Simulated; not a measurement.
# CH₅ (doublet): wave-function methods side by side at distance H1–H2 along a hydrogen transfer = 0.978 Å, 6-31G

How much of the correlation energy of CH₅ (doublet) does each wave-function method recover here?

The runs use an electronic-structure code, Gaussian basis; 6-31G, core rule «outside noble gas», up to 1 orbitals frozen.

To be run: UHF; CCSD(T) on ROHF; CCSD(T) on UHF; BCCD(T) on ROHF; CISD; CCSDT(Q) on ROHF; CCSDT(Q) on UHF; CCSDTQ on ROHF; CASSCF and MRCISD+Q, 3 electrons in 3 orbitals; CASSCF and NEVPT2, 3 electrons in 3 orbitals; CASSCF and MRCISD+Q, 9 electrons in 9 orbitals; CASSCF and MRCISD+Q(relaxed), 9 electrons in 9 orbitals; CASSCF and NEVPT2, 9 electrons in 9 orbitals.

14 further runs of the same task are left out: 6 that didn't finish, 8 set aside as unsound or not needed.

### Step 1. The geometry

The geometry derives from fragments relaxed apart (PBE0/def2-TZVP) and kept rigid, so it is no stationary point. A hydrogen atom is moved between rigid fragments.

6 atoms, charge 0, spin multiplicity 2.

Atoms are counted from 1 here; the program's logs count them from 0.

Bond lengths: C3–H4 1.080 Å, C3–H5 1.080 Å, C3–H6 1.080 Å. Angles: H4–C3–H5 120.0°, H4–C3–H6 120.0°, H5–C3–H6 120.0°.

In the tables R marks a restricted open-shell determinant and U an unrestricted one; 'valence' is the active space of 9 electrons in 9 orbitals; 'pair' is the active space of 3 electrons in 3 orbitals; energies count from the table's Hartree-Fock row.

### Step 2. UHF

The input, in.yaml:

```yaml
crystal:
  periodic: [false, false, false]
  atoms:
    - {symbol: H, position_ang: [-2.154662, 0.000000, 0.000000]}
    - {symbol: H, position_ang: [-1.176662, 0.000000, 0.000000]}
    - {symbol: C, position_ang: [0.223338, 0.000000, 0.000000]}
    - {symbol: H, position_ang: [0.223338, -1.080023, 0.000000]}
    - {symbol: H, position_ang: [0.223338, 0.540011, 0.935327]}
    - {symbol: H, position_ang: [0.223338, 0.540012, -0.935327]}
basis:
  gaussian: {orbitals: 6-31G}
magnetization: {spin_polarized: true, initial_magnetization: 1}
hamiltonian: {xc: hf}
output: {orbitals: {seedname: orbitals}}
```

Started as:

```console
$ dft run in.yaml --threads 1 --pin off --events-out ev --progress --plain --max-ram 2393MiB
```

The log of the run:

```text
Functional definition: HF
  name "HF"
  cite "Fock, Z. Phys. 61, 126 (1930) doi:10.1007/BF01340294"
  parent pbe
  exchange = exact_x
  correlation = 0
287 factors; integrals over basis functions are off by at most 6.0e-4 eV
mean field evaluation 1: about -1104.5842 eV, gradient 1.0e1 eV
mean field evaluation 2: about -1104.5809 eV, gradient 1.0e1 eV
mean field evaluation 4: about -1105.4276 eV, gradient 1.7e0 eV
mean field evaluation 8: about -1105.4761 eV, gradient 4.4e-3 eV
mean field -1105.47605383 eV, -40.6254956598 hartree, gradient 1.2e-5 eV, S^2 0.806241; 0 other end points of the search recorded, 0 dependent functions left out
reference -1105.47605383 eV, -40.6254956598 hartree; 6, 5 occupied and 13, 14 virtual orbitals, 287 factors
Total energy: -1105.47605383 eV, -40.6254956598 hartree
```

Wall time 0.62 s (1 thread of Arm Neoverse V1, shared host).

From the report: ⟨S²⟩ of the determinant 0.806 (pure doublet: 0.75).

### Step 3. CCSD(T) on ROHF

Changes to in.yaml since step 2:

```diff
@@ -11,4 +11,4 @@
   gaussian: {orbitals: 6-31G}
-magnetization: {spin_polarized: true, initial_magnetization: 1}
-hamiltonian: {xc: hf}
-output: {orbitals: {seedname: orbitals}}
+magnetization: {spin_polarized: false, initial_magnetization: 1}
+correlation: {method: ccsd_t, electrons: outside_noble_gas}
+output: {forces: true}
```

Launched as before.

The log of the run:

```text
Functional definition: HF
  name "HF"
  cite "Fock, Z. Phys. 61, 126 (1930) doi:10.1007/BF01340294"
  parent pbe
  exchange = exact_x
  correlation = 0
287 factors; integrals over basis functions are off by at most 6.0e-4 eV
mean field evaluation 1: about -1104.5754 eV, gradient 1.3e1 eV
mean field evaluation 2: about -1104.5720 eV, gradient 1.3e1 eV
mean field evaluation 4: about -1105.1234 eV, gradient 1.7e0 eV
mean field evaluation 8: about -1105.1454 eV, gradient 1.1e-2 eV
mean field evaluation 16: about -1105.1435 eV, gradient 3.4e-1 eV
mean field -1105.14535832 eV, -40.6133428237 hartree, gradient 1.0e-6 eV, S^2 0.750000; 1 other end points of the search recorded, 0 dependent functions left out
mean field evaluation 32: about -1105.4662 eV, gradient 7.0e-1 eV
1 core orbitals not correlated: weight in the atoms' cores, before any rotation towards them, 1.000 or more for the frozen orbitals, at most 0.000 for the correlated occupied ones
reference -1105.14535832 eV, -40.6133428237 hartree; 5, 4 occupied and 13, 14 virtual orbitals, 287 factors
second order -2.87169320 eV of doubles, -0.13508286 eV of singles
cycle   1  -3.46530139 eV  change   -4.5e-1 eV  update   6.0e-2
cycle   2  -3.71725530 eV  change   -2.5e-1 eV  update   2.7e-2
cycle   3  -3.74408939 eV  change   -2.7e-2 eV  update   1.0e-2
cycle   4  -3.74308141 eV  change    1.0e-3 eV  update   4.7e-3
cycle   5  -3.74357056 eV  change   -4.9e-4 eV  update   1.5e-3
cycle   6  -3.74333701 eV  change    2.3e-4 eV  update   4.3e-4
cycle   7  -3.74332302 eV  change    1.4e-5 eV  update   1.4e-4
cycle   8  -3.74329525 eV  change    2.8e-5 eV  update   5.2e-5
cycle   9  -3.74326686 eV  change    2.8e-5 eV  update   1.5e-5
cycle  10  -3.74327131 eV  change   -4.5e-6 eV  update   3.7e-6
cycle  11  -3.74327084 eV  change    4.7e-7 eV  update   9.8e-7
perturbative correction -0.05612469 eV, -0.0020625443 hartree
the calculation of the forces begins
Total energy: -1108.94475385 eV, -40.7529680343 hartree
Atom 0 at    -2.154662     0.000000     0.000000 Å, force     0.904365     0.000000    -0.000000 eV/Å
Atom 1 at    -1.176662     0.000000     0.000000 Å, force    -1.835021    -0.000000     0.000000 eV/Å
Atom 2 at     0.223338     0.000000     0.000000 Å, force    -1.480869    -0.000009     0.000000 eV/Å
Atom 3 at     0.223338    -1.080023     0.000000 Å, force     0.803842    -0.421056    -0.000000 eV/Å
Atom 4 at     0.223338     0.540011     0.935327 Å, force     0.803842     0.210533     0.364656 eV/Å
Atom 5 at     0.223338     0.540012    -0.935327 Å, force     0.803842     0.210533    -0.364656 eV/Å
Dipole moment:     0.089450     0.000000     0.000000 e Å
```

Run time: 1 s. Hardware: 1 thread of Arm Neoverse V1, shared host.

From the report: correlation -3.7994 eV; T1 0.030; largest double amplitude 0.10.

### Step 4. CCSD(T) on UHF

Changes to in.yaml since step 3:

```diff
@@ -11,3 +11,3 @@
   gaussian: {orbitals: 6-31G}
-magnetization: {spin_polarized: false, initial_magnetization: 1}
+magnetization: {spin_polarized: true, initial_magnetization: 1}
 correlation: {method: ccsd_t, electrons: outside_noble_gas}
```

Launched as before.

The log of the run:

```text
Functional definition: HF
  name "HF"
  cite "Fock, Z. Phys. 61, 126 (1930) doi:10.1007/BF01340294"
  parent pbe
  exchange = exact_x
  correlation = 0
287 factors; integrals over basis functions are off by at most 6.0e-4 eV
mean field evaluation 1: about -1104.5842 eV, gradient 1.0e1 eV
mean field evaluation 2: about -1104.5809 eV, gradient 1.0e1 eV
mean field evaluation 4: about -1105.4276 eV, gradient 1.7e0 eV
mean field evaluation 8: about -1105.4761 eV, gradient 4.4e-3 eV
mean field evaluation 16: about -1105.4805 eV, gradient 5.5e-2 eV
mean field -1105.47605383 eV, -40.6254956598 hartree, gradient 5.4e-6 eV, S^2 0.806241; 1 other end points of the search recorded, 0 dependent functions left out
1 core orbitals not correlated: weight in the atoms' cores, before any rotation towards them, 1.000 or more for the frozen orbitals, at most 0.000 for the correlated occupied ones
reference -1105.47605383 eV, -40.6254956598 hartree; 5, 4 occupied and 13, 14 virtual orbitals, 287 factors
second order -2.69569383 eV of doubles, -0.00000000 eV of singles
cycle   1  -3.13209660 eV  change   -4.4e-1 eV  update   5.4e-2
cycle   2  -3.37615662 eV  change   -2.4e-1 eV  update   2.7e-2
cycle   3  -3.41489453 eV  change   -3.9e-2 eV  update   1.0e-2
cycle   4  -3.41568452 eV  change   -7.9e-4 eV  update   3.0e-3
cycle   5  -3.41614351 eV  change   -4.6e-4 eV  update   9.4e-4
cycle   6  -3.41596113 eV  change    1.8e-4 eV  update   4.4e-4
cycle   7  -3.41599439 eV  change   -3.3e-5 eV  update   1.4e-4
cycle   8  -3.41597768 eV  change    1.7e-5 eV  update   4.0e-5
cycle   9  -3.41597240 eV  change    5.3e-6 eV  update   1.4e-5
cycle  10  -3.41597367 eV  change   -1.3e-6 eV  update   4.3e-6
cycle  11  -3.41597334 eV  change    3.3e-7 eV  update   1.6e-6
perturbative correction -0.05140967 eV, -0.0018892704 hartree
the calculation of the forces begins
Total energy: -1108.94343684 eV, -40.7529196349 hartree
Atom 0 at    -2.154662     0.000000     0.000000 Å, force     0.908412     0.000000     0.000000 eV/Å
Atom 1 at    -1.176662     0.000000     0.000000 Å, force    -1.841847    -0.000000    -0.000000 eV/Å
Atom 2 at     0.223338     0.000000     0.000000 Å, force    -1.476888    -0.000009     0.000000 eV/Å
Atom 3 at     0.223338    -1.080023     0.000000 Å, force     0.803441    -0.418849     0.000000 eV/Å
Atom 4 at     0.223338     0.540011     0.935327 Å, force     0.803441     0.209429     0.362744 eV/Å
Atom 5 at     0.223338     0.540012    -0.935327 Å, force     0.803441     0.209429    -0.362744 eV/Å
Dipole moment:     0.089843     0.000000    -0.000000 e Å
```

Run time: 0.45 s. Hardware: 1 thread of Arm Neoverse V1, shared host.

From the report: ⟨S²⟩ of the determinant 0.806 (pure doublet: 0.75); correlation -3.4674 eV; T1 0.016; largest double amplitude 0.10.

### Step 5. BCCD(T) on ROHF

Changes to in.yaml since step 4:

```diff
@@ -11,4 +11,3 @@
   gaussian: {orbitals: 6-31G}
-magnetization: {spin_polarized: true, initial_magnetization: 1}
-correlation: {method: ccsd_t, electrons: outside_noble_gas}
-output: {forces: true}
+magnetization: {spin_polarized: false, initial_magnetization: 1}
+correlation: {method: bccd_t, electrons: outside_noble_gas}
```

Launched as before.

The log of the run:

```text
Functional definition: HF
  name "HF"
  cite "Fock, Z. Phys. 61, 126 (1930) doi:10.1007/BF01340294"
  parent pbe
  exchange = exact_x
  correlation = 0
287 factors; integrals over basis functions are off by at most 6.0e-4 eV
mean field evaluation 1: about -1104.5754 eV, gradient 1.3e1 eV
mean field evaluation 2: about -1104.5720 eV, gradient 1.3e1 eV
mean field evaluation 4: about -1105.1234 eV, gradient 1.7e0 eV
mean field evaluation 8: about -1105.1454 eV, gradient 1.1e-2 eV
mean field evaluation 16: about -1105.1435 eV, gradient 3.4e-1 eV
mean field -1105.14535832 eV, -40.6133428237 hartree, gradient 1.0e-6 eV, S^2 0.750000; 1 other end points of the search recorded, 0 dependent functions left out
mean field evaluation 32: about -1105.4662 eV, gradient 7.0e-1 eV
1 core orbitals not correlated: weight in the atoms' cores, before any rotation towards them, 1.000 or more for the frozen orbitals, at most 0.000 for the correlated occupied ones
reference -1105.14535832 eV, -40.6133428237 hartree; 5, 4 occupied and 13, 14 virtual orbitals, 287 factors
second order -2.87169320 eV of doubles, -0.13508286 eV of singles
cycle   1  -3.50328193 eV  change   -4.9e-1 eV  update   6.1e-2
cycle   2  -3.73009614 eV  change   -2.3e-1 eV  update   2.9e-2
cycle   3  -3.74984170 eV  change   -2.0e-2 eV  update   1.1e-2
cycle   4  -3.74402883 eV  change    5.8e-3 eV  update   5.9e-3
cycle   5  -3.74362483 eV  change    4.0e-4 eV  update   2.5e-3
cycle   6  -3.74244474 eV  change    1.2e-3 eV  update   8.3e-4
cycle   7  -3.74237878 eV  change    6.6e-5 eV  update   2.6e-4
cycle   8  -3.74230044 eV  change    7.8e-5 eV  update   8.0e-5
cycle   9  -3.74223686 eV  change    6.4e-5 eV  update   2.4e-5
cycle  10  -3.74223682 eV  change    4.2e-8 eV  update   7.1e-6
perturbative correction -0.05657991 eV, -0.0020792733 hartree
Total energy: -1108.94417505 eV, -40.7529467637 hartree
```

It took 0.48 s on 1 thread of Arm Neoverse V1, shared host.

From the report: correlation -3.7988 eV; largest double amplitude 0.10.

### Step 6. CISD

Changes to in.yaml since step 5:

```diff
@@ -12,2 +12,2 @@
 magnetization: {spin_polarized: false, initial_magnetization: 1}
-correlation: {method: bccd_t, electrons: outside_noble_gas}
+correlation: {active_space: {ras: {orbitals: [4, 1, 13], electrons: 9, max_holes: 2, max_particles: 2}, fixed_orbitals: true}}
```

Same command.

The log of the run:

```text
Functional definition: HF
  name "HF"
  cite "Fock, Z. Phys. 61, 126 (1930) doi:10.1007/BF01340294"
  parent pbe
  exchange = exact_x
  correlation = 0
287 factors; integrals over basis functions are off by at most 6.0e-4 eV
mean field evaluation 1: about -1104.5754 eV, gradient 1.3e1 eV
mean field evaluation 2: about -1104.5720 eV, gradient 1.3e1 eV
mean field evaluation 4: about -1105.1234 eV, gradient 1.7e0 eV
mean field evaluation 8: about -1105.1454 eV, gradient 1.1e-2 eV
mean field -1105.14535832 eV, -40.6133428237 hartree, gradient 1.0e-6 eV, S^2 0.750000; 0 other end points of the search recorded, 0 dependent functions left out
reference -1105.14535832 eV, -40.6133428237 hartree; 6, 5 occupied and 13, 14 virtual orbitals, 287 factors
state -1108.69117417 eV, -40.7436491528 hartree
Total energy: -1108.69117417 eV, -40.7436491528 hartree
```

Run time: 0.36 s. Hardware: 1 thread of Arm Neoverse V1, shared host.

From the report: 3,916 determinants.

### Step 7. CCSDT(Q) on ROHF

Changes to in.yaml since step 6:

```diff
@@ -12,2 +12,2 @@
 magnetization: {spin_polarized: false, initial_magnetization: 1}
-correlation: {active_space: {ras: {orbitals: [4, 1, 13], electrons: 9, max_holes: 2, max_particles: 2}, fixed_orbitals: true}}
+correlation: {method: ccsdt_q, electrons: outside_noble_gas}
```

Same command.

The log of the run:

```text
Functional definition: HF
  name "HF"
  cite "Fock, Z. Phys. 61, 126 (1930) doi:10.1007/BF01340294"
  parent pbe
  exchange = exact_x
  correlation = 0
440 factors; integrals over basis functions are off by at most 1.4e-7 eV
mean field evaluation 1: about -1104.5754 eV, gradient 1.3e1 eV
mean field evaluation 2: about -1104.5720 eV, gradient 1.3e1 eV
mean field evaluation 4: about -1105.1234 eV, gradient 1.7e0 eV
mean field evaluation 8: about -1105.1453 eV, gradient 1.1e-2 eV
mean field evaluation 16: about -1105.1435 eV, gradient 3.4e-1 eV
mean field -1105.14535064 eV, -40.6133425415 hartree, gradient 9.9e-7 eV, S^2 0.750000; 1 other end points of the search recorded, 0 dependent functions left out
mean field evaluation 32: about -1105.4662 eV, gradient 7.0e-1 eV
1 core orbitals not correlated: weight in the atoms' cores, before any rotation towards them, 1.000 or more for the frozen orbitals, at most 0.000 for the correlated occupied ones
reference -1105.14535064 eV, -40.6133425415 hartree; 5, 4 occupied and 13, 14 virtual orbitals, 440 factors
second order -2.87174551 eV of doubles, -0.13508157 eV of singles
cycle   1  -3.46532285 eV  change   -4.5e-1 eV  update   6.3e-2
cycle   2  -3.76484879 eV  change   -3.0e-1 eV  update   2.9e-2
cycle   3  -3.81031201 eV  change   -4.5e-2 eV  update   1.3e-2
cycle   4  -3.80649899 eV  change    3.8e-3 eV  update   6.4e-3
cycle   5  -3.80919388 eV  change   -2.7e-3 eV  update   2.0e-3
cycle   6  -3.80920194 eV  change   -8.1e-6 eV  update   6.5e-4
cycle   7  -3.80911339 eV  change    8.9e-5 eV  update   2.4e-4
cycle   8  -3.80912988 eV  change   -1.6e-5 eV  update   9.2e-5
cycle   9  -3.80905365 eV  change    7.6e-5 eV  update   3.9e-5
cycle  10  -3.80904719 eV  change    6.5e-6 eV  update   1.2e-5
cycle  11  -3.80905146 eV  change   -4.3e-6 eV  update   4.4e-6
cycle  12  -3.80904970 eV  change    1.8e-6 eV  update   1.2e-6
cycle  13  -3.80904915 eV  change    5.5e-7 eV  update   5.0e-7
perturbative correction -0.00300221 eV, -0.0001103293 hartree
Total energy: -1108.95740200 eV, -40.7534328451 hartree
```

Run time: 2.8 s. Hardware: 1 thread of Arm Neoverse V1, shared host.

From the report: correlation -3.8121 eV; T1 0.030; largest double amplitude 0.10.

### Step 8. CCSDT(Q) on UHF

Changes to in.yaml since step 7:

```diff
@@ -11,3 +11,3 @@
   gaussian: {orbitals: 6-31G}
-magnetization: {spin_polarized: false, initial_magnetization: 1}
+magnetization: {spin_polarized: true, initial_magnetization: 1}
 correlation: {method: ccsdt_q, electrons: outside_noble_gas}
```

The command is unchanged.

The log of the run:

```text
Functional definition: HF
  name "HF"
  cite "Fock, Z. Phys. 61, 126 (1930) doi:10.1007/BF01340294"
  parent pbe
  exchange = exact_x
  correlation = 0
440 factors; integrals over basis functions are off by at most 1.4e-7 eV
mean field evaluation 1: about -1104.5842 eV, gradient 1.0e1 eV
mean field evaluation 2: about -1104.5809 eV, gradient 1.0e1 eV
mean field evaluation 4: about -1105.4277 eV, gradient 1.7e0 eV
mean field evaluation 8: about -1105.4760 eV, gradient 4.4e-3 eV
mean field evaluation 16: about -1105.4805 eV, gradient 5.5e-2 eV
mean field -1105.47604312 eV, -40.6254952661 hartree, gradient 5.5e-6 eV, S^2 0.806241; 1 other end points of the search recorded, 0 dependent functions left out
1 core orbitals not correlated: weight in the atoms' cores, before any rotation towards them, 1.000 or more for the frozen orbitals, at most 0.000 for the correlated occupied ones
reference -1105.47604312 eV, -40.6254952661 hartree; 5, 4 occupied and 13, 14 virtual orbitals, 440 factors
second order -2.69574540 eV of doubles, -0.00000000 eV of singles
cycle   1  -3.13212067 eV  change   -4.4e-1 eV  update   5.7e-2
cycle   2  -3.42061884 eV  change   -2.9e-1 eV  update   2.9e-2
cycle   3  -3.47380433 eV  change   -5.3e-2 eV  update   1.2e-2
cycle   4  -3.47713012 eV  change   -3.3e-3 eV  update   5.3e-3
cycle   5  -3.47865369 eV  change   -1.5e-3 eV  update   1.4e-3
cycle   6  -3.47865673 eV  change   -3.0e-6 eV  update   6.4e-4
cycle   7  -3.47871610 eV  change   -5.9e-5 eV  update   2.9e-4
cycle   8  -3.47871420 eV  change    1.9e-6 eV  update   9.6e-5
cycle   9  -3.47867161 eV  change    4.3e-5 eV  update   3.5e-5
cycle  10  -3.47867587 eV  change   -4.3e-6 eV  update   1.4e-5
cycle  11  -3.47867824 eV  change   -2.4e-6 eV  update   6.7e-6
cycle  12  -3.47867493 eV  change    3.3e-6 eV  update   2.4e-6
cycle  13  -3.47867268 eV  change    2.2e-6 eV  update   1.0e-6
cycle  14  -3.47867182 eV  change    8.6e-7 eV  update   3.0e-7
perturbative correction -0.00295075 eV, -0.0001084380 hartree
Total energy: -1108.95766569 eV, -40.7534425356 hartree
```

It took 2.4 s on 1 thread of Arm Neoverse V1, shared host.

From the report: ⟨S²⟩ of the determinant 0.806 (pure doublet: 0.75); correlation -3.4816 eV; T1 0.016; largest double amplitude 0.10.

### Step 9. CCSDTQ on ROHF

Changes to in.yaml since step 8:

```diff
@@ -11,3 +11,3 @@
   gaussian: {orbitals: 6-31G}
-magnetization: {spin_polarized: true, initial_magnetization: 1}
-correlation: {method: ccsdt_q, electrons: outside_noble_gas}
+magnetization: {spin_polarized: false, initial_magnetization: 1}
+correlation: {method: ccsdtq, electrons: outside_noble_gas}
```

The command is unchanged.

The log of the run:

```text
Functional definition: HF
  name "HF"
  cite "Fock, Z. Phys. 61, 126 (1930) doi:10.1007/BF01340294"
  parent pbe
  exchange = exact_x
  correlation = 0
440 factors; integrals over basis functions are off by at most 1.4e-7 eV
mean field evaluation 1: about -1104.5754 eV, gradient 1.3e1 eV
mean field evaluation 2: about -1104.5720 eV, gradient 1.3e1 eV
mean field evaluation 4: about -1105.1234 eV, gradient 1.7e0 eV
mean field evaluation 8: about -1105.1453 eV, gradient 1.1e-2 eV
mean field evaluation 16: about -1105.1435 eV, gradient 3.4e-1 eV
mean field -1105.14535064 eV, -40.6133425415 hartree, gradient 9.9e-7 eV, S^2 0.750000; 1 other end points of the search recorded, 0 dependent functions left out
mean field evaluation 32: about -1105.4662 eV, gradient 7.0e-1 eV
1 core orbitals not correlated: weight in the atoms' cores, before any rotation towards them, 1.000 or more for the frozen orbitals, at most 0.000 for the correlated occupied ones
reference -1105.14535064 eV, -40.6133425415 hartree; 5, 4 occupied and 13, 14 virtual orbitals, 440 factors
second order -2.87174551 eV of doubles, -0.13508157 eV of singles
cycle   1  -3.46532285 eV  change   -4.5e-1 eV  update   6.3e-2
cycle   2  -3.77218057 eV  change   -3.1e-1 eV  update   2.9e-2
cycle   3  -3.81260475 eV  change   -4.0e-2 eV  update   1.3e-2
cycle   4  -3.80955850 eV  change    3.0e-3 eV  update   6.4e-3
cycle   5  -3.81284783 eV  change   -3.3e-3 eV  update   2.1e-3
cycle   6  -3.81226873 eV  change    5.8e-4 eV  update   7.0e-4
cycle   7  -3.81207350 eV  change    2.0e-4 eV  update   2.6e-4
cycle   8  -3.81218655 eV  change   -1.1e-4 eV  update   9.8e-5
cycle   9  -3.81212251 eV  change    6.4e-5 eV  update   4.4e-5
cycle  10  -3.81209920 eV  change    2.3e-5 eV  update   1.5e-5
cycle  11  -3.81210044 eV  change   -1.2e-6 eV  update   5.3e-6
cycle  12  -3.81209973 eV  change    7.1e-7 eV  update   2.0e-6
cycle  13  -3.81210146 eV  change   -1.7e-6 eV  update   7.1e-7
cycle  14  -3.81210122 eV  change    2.4e-7 eV  update   2.7e-7
Total energy: -1108.95745185 eV, -40.7534346772 hartree
```

It took 28 s on 1 thread of Arm Neoverse V1, shared host; peak memory 0.29 GiB.

From the report: correlation -3.8121 eV; T1 0.030; largest double amplitude 0.10.

(Part 1 of 2 ends here.)
